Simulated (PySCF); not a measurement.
Molecule: (SiH3)2PH, H₇PSi₂.

Geometry (Å), atoms numbered from 1 in this order:
```xyz
10

Si   -1.655    0.093    0.002
P     0.165    1.368   -0.428
Si    1.704   -0.199    0.118
H    -1.755   -0.924   -1.088
H    -2.867    0.965   -0.029
H    -1.594   -0.613    1.319
H     0.174    2.002    0.854
H     1.688   -1.231   -0.961
H     1.442   -0.866    1.431
H     3.050    0.447    0.158
```

Spin–spin couplings on one PBE0-D3(BJ)/def2-SVP geometry, PySCF 2.14, gas phase, non-relativistic, equivalent pairs averaged (spin–dipole term only in couplings to heteroatoms); isotopes $^{31}$P, $^{1}$H; basis pcJ-1.

Reference values (Hz): $^{1}J$(P2,H7) = 185.8 (measured; solution, chloroform; James Dunlop Murdoch, Structures and Exchange Reactions of Silyl and Germyl Group V Derivatives, PhD thesis, University of Edinburgh, July 1972); $^{2}J$(P2,H4) = 17.0 (measured; solution, chloroform; James Dunlop Murdoch, Structures and Exchange Reactions of Silyl and Germyl Group V Derivatives, PhD thesis, University of Edinburgh, July 1972).

**Question.** How do the couplings (Hz) change with the functional? Times are CPU seconds on 1 thread of an Arm Neoverse V1, shared host.

**Answer.** 
| functional | functions | $^{1}J$(P2,H7) | $^{2}J$(P2,H4) | mean abs. error | core-s |
| --- | --- | --- | --- | --- | --- |
| HF | 163 | 234.2 | 18.1 | 24.8 | 16 |
| LDA | 163 | 119.6 | 17.9 | 33.6 | 9.1 |
| PBE | 163 | 118.6 | 19.5 | 34.9 | 14 |
| KT2 | 163 | 160.8 | 20.6 | 14.3 | 15 |
| PBE0 | 163 | 140.3 | 18.8 | 23.7 | 20 |
| B97-2 | 163 | 175.0 | 20.2 | 7.0 | 20 |
| BHandHLYP | 163 | 184.4 | 22.0 | 3.2 | 23 |
| CAM-B3LYP | 163 | 144.8 | 20.5 | 22.2 | 30 |

Errors compare magnitudes, without vibrational corrections, and the largest couplings weigh most in the mean. Closest: BHandHLYP; furthest: PBE.
